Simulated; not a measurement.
Species: C$_{2}$H$_{4}$S, charge 0, singlet. C2H4S (SMILES C1CS1).
B3LYP-D3(BJ)/def2-TZVP minimum from the program:
```xyz
7

C      0.0060    -0.7464    -0.7914
S     -0.0041     0.0076     0.8672
C      0.0015     0.7325    -0.8043
H     -0.9035    -1.2637    -1.0683
H      0.9212    -1.2581    -1.0598
H      0.9136     1.2450    -1.0816
H     -0.9112     1.2394    -1.0901
```
Charge 0, spin multiplicity 1.

Total energies in hartree. UHF or UKS for unpaired electrons; spin-orbit terms are left out. Cores are frozen in correlated methods. No relativity. Where a partner has so few electrons that a lower coupled-cluster level is exact, that level stands in.

```csv
species,HF/cc-pV(T+d)Z,CCSD(T)/cc-pV(T+d)Z,HF/cc-pV(Q+d)Z,CCSD(T)/cc-pV(Q+d)Z,CCSD(T)/cc-pV(D+d)Z,CCSDT(Q)/cc-pV(D+d)Z
1: C2H4S (SMILES C1CS1),-475.61263,-476.18446,-475.62113,-476.22555,-476.03951,-476.04133
2: C (triplet),-37.69157,-37.78076,-37.69331,-37.78654,-37.76038,-37.76071
3: S (triplet),-397.50938,-397.65444,-397.51264,-397.66785,-397.60412,-397.60456
4: H (doublet),-0.49981,-0.49981,-0.49995,-0.49995,-0.49928,-0.49928
```

Work out the enthalpy of formation at 298 K (by atomisation, with harmonic B3LYP-D3(BJ) thermal terms and the atoms' measured values of the G2/97 table; no spin-orbit terms) in kJ/mol: take Hartree-Fock from cc-pV(Q+d)Z, extrapolate the CCSD(T) correlation energy as X^-3 (X = 3, 4), and add CCSDT(Q) - CCSD(T) in cc-pV(D+d)Z. The further terms named in the bracket sum to +1.02580 hartree. 1 hartree = 2625.5 kJ/mol.


Species 1: correlation (64·(-0.60442) - 27·(-0.57183))/37 = -0.62820; step -0.00182; E1 = -475.62113 + (-0.62820) + (-0.00182) = -476.25115
Species 2: correlation (64·(-0.09323) - 27·(-0.08919))/37 = -0.09618; step -0.00033; E2 = -37.69331 + (-0.09618) + (-0.00033) = -37.78982
Species 3: correlation (64·(-0.15521) - 27·(-0.14506))/37 = -0.16262; step -0.00044; E3 = -397.51264 + (-0.16262) + (-0.00044) = -397.67570
Species 4: correlation (64·(0.00000) - 27·(0.00000))/37 = 0.00000; step +0.00000; E4 = -0.49995 + (0.00000) + (+0.00000) = -0.49995
+1·E1 -2·E2 -1·E3 -4·E4 +1.02580 = 0.02979 hartree = 78.2 kJ/mol. Measured: 19.6 kcal/mol, 82.0 kJ/mol (G2/97 table in ASE (Curtiss et al.)); atomic spin-orbit terms, which the calculations lack, would raise the computed values. The composite differs from it by -3.8 kJ/mol; core, relativistic and spin-orbit terms are not in it.
